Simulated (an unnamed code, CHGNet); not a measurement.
## Rock-salt PbSe, formation enthalpy

Reference value: -0.518 ± 0.01 eV/atom (measured, 298 K, copied from a table, unchecked, not corrected to a static lattice, our sources range from -0.533 to -0.518; as tabulated in Wang et al. (2021), doi:10.1038/s41598-021-94550-5).

| level (code) | value (eV/atom) | difference (eV/atom) |
|---|---|---|
| CHGNet-r²SCAN | -0.678 | -0.160 |
| LDA (unnamed code) | -0.521 | -0.003 |
| PBE (unnamed code) | -0.564 | -0.046 |
| PBEsol (unnamed code) | -0.531 | -0.013 |
| revPBE (unnamed code) | -0.537 | -0.019 |
| RPBE (unnamed code) | -0.532 | -0.014 |
| rVV10 (unnamed code) | -0.574 | -0.056 |
| r²SCAN (unnamed code) | -0.675 | -0.157 |
| r²SCAN-D4 (unnamed code) | -0.677 | -0.159 |
| r²SCAN0 (unnamed code) | -0.705 | -0.187 |
| r²SCANh (unnamed code) | -0.693 | -0.175 |
| Hartree–Fock (unnamed code) | -0.873 | -0.355 |

Once the reference is moved by up to 0.030 eV/atom (a margin picked here for doubts on the reference and the settings, and for temperature and zero-point motion) and values within 0.010 eV/atom count as equal, the nearest can be LDA (-0.003 eV/atom), PBEsol (-0.013 eV/atom), RPBE (-0.014 eV/atom), revPBE (-0.019 eV/atom) or PBE (-0.046 eV/atom). Farthest off among them: Hartree–Fock (-0.355 eV/atom). Within 0.1 eV/atom: LDA, PBE, PBEsol, revPBE, RPBE, rVV10.

The reference isn't brought to a static lattice, while the calculations are for one, so the differences are not the levels' errors alone.  Density-functional levels without +SOC have no spin–orbit coupling, which shifts binding energies of heavy elements. revPBE, RPBE, Hartree–Fock: an element that serves as reference has a cell well above its measured volume. Hartree–Fock: the cell is over a tenth larger than the published one: the level's own overestimate first of all, though another phase or state, or a fault of the published cell, is possible. Each level is taken at its own relaxed cell. Cutoffs and k meshes differ between the levels. The unnamed code's density-functional and Hartree–Fock values are scalar-relativistic unless marked +SOC, with PAW data made under PBE.

Machine-learned potentials (CHGNet-r²SCAN) are trained on DFT data: a solid inside that data is no test of them.

Differences are worked out from the printed values.

The unnamed code is an electronic-structure program.
